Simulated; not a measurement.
In plane-wave PAW r²SCAN, CsI in the CsCl type structure (Pm-3m) relaxes to a = 4.611 Å. Cs has 8 nearest neighbours from 3.99 Å (cubic); I has 8 nearest neighbours from 3.99 Å (cubic). Its formation energy from the elements is -1.78 eV/atom, with no fitted shifts.

The Kohn–Sham gap is 4.51 eV (indirect). The valence maximum lies at M and the conduction minimum at Γ. The screened hybrid HSE06 puts the gap at 4.79 eV. Gap from r²SCAN with spin–orbit coupling: 4.28 eV. The electron mass is 0.29 mₑ (isotropic). The hole mass is 0.43, 3.0, 3.0 mₑ (principal values).

The bulk modulus is 12.1 GPa. Bader charges are Cs +0.82, I -0.82 e.

Measured, for comparison: gap (eV) 6.20 [temperature not stated; as given in arXiv:cond-mat/9809176] against 4.51 (4.28 with spin–orbit coupling); HSE06 4.79; ΔH_f (eV/atom) -1.80 [room temperature; 298 K; as given in Amanda Wang, Ryan Kingsbury, Matthew McDermott et al., Scientific Reports (2021), doi:10.1038/s41598-021-94550-5] against -1.78. The calculation is for a static lattice.

The r²SCAN relaxation kept the symmetry of its start. The references are the lowest solids computed at this level, not always the standard phases. Scalar-relativistic: spin–orbit coupling is off unless named, which matters more the heavier the elements.

Potentials: the later of the program's two PAW sets.
